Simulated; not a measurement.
In PBE (plane waves, PAW), TiRh in the L1₀ or tetragonal B2 structure (P4/mmm) relaxes to a = 2.966 Å, c = 3.407 Å. Its formation energy from the elements is -71 kJ/mol of atoms, with no fitted shifts.

Electronic character: metallic (no gap).

Measured, for comparison: ΔH_f (eV/atom) -0.77 [room temperature; 298 K; as given in Amanda Wang, Ryan Kingsbury, Matthew McDermott et al., Scientific Reports (2021), doi:10.1038/s41598-021-94550-5] against -0.74. The calculation is for a static lattice.

The first step of the workflow began from a Materials Project structure, measured or hypothetical; the Crystallography Open Database files this formula in space group No. 123, but the cells were not matched. Whether it is the stable phase at ambient conditions was not checked. The PBE relaxation kept the symmetry of its start; whether a distortion lowers the energy is not shown. No spin polarisation was allowed. Axis ratios of metals converge slowly with the k-mesh, so a and c are less sure than the volume. The references are the lowest solids computed at this level, not always the standard phases. Scalar-relativistic: spin–orbit coupling is off unless named, which matters more the heavier the elements.

Potentials: the later of the program's two PAW sets.
